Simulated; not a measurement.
# Eu, first-principles data

Eu:
```
Eu
1.0
   -2.19181     2.19181     2.19181
    2.19181    -2.19181     2.19181
    2.19181     2.19181    -2.19181
Eu
1
Direct
  0.00000   0.00000   0.00000
```
The run is spin-polarised; directions of the spins, atom by atom: ↑.

Space group Im-3m (No. 229), bcc (W type); conventional cell a = b = c = 4.3836 Å, α = β = γ = 90.00°.

Method: PBE in a plane-wave PAW code. Geometry: relaxed at this level of theory. Other levels are named where they apply.

### Cell and energy

| Quantity | Value |
|---|---|
| Volume per atom | 42.12 Å³ |
| Density | 5.99 g/cm³ |

### Electronic structure

| Quantity | Value |
|---|---|
| Electronic character | metallic (no gap) |
| Density of states at the Fermi level | 1.2 states/eV per atom (mean over ±0.08 eV) |

### Magnetism

| Quantity | Value |
|---|---|
| Magnetic order | ferromagnetic |
| Net moment | 7.26 μB per atom |

### Mechanics

| Item | Value |
|---|---|
| Bulk modulus (Birch–Murnaghan fit) | 13.9 GPa |
| Pressure derivative B′ | 3.7 |
| Elastic constants (relaxed ions, GPa) | C11 = 15.1, C12 = 13.3, C44 = 16.5 |
| Mechanical stability | stable (all eigenvalues of C positive) |

Measured values beside these (the calculation is for a static lattice, so differences also hold thermal and zero-point effects unless the basis says static lattice):

| quantity | measured | PBE | basis and source |
|---|---|---|---|
| B₀ (GPa) | 10.9 | 13.9 | room temperature; as given in arXiv:1012.3782 |

Symmetry was held in the PBE relaxation. Magnetic state: ferromagnetic, chosen from 3 collinear starts compared on coarse meshes (ties went to the first, and starts can fall back to one state), not a proven ground state. Textbook magnetic order: helical. The 4f shell is in the valence, and the state reached may lie above the lowest one. No Hubbard U is applied. As this level gives no gap, shear constants depend on the k-mesh and smearing (Fermi–Dirac, 0.1 eV here). Spin–orbit coupling is left out wherever it is not named.

Potentials: the later of the program's two PAW sets.
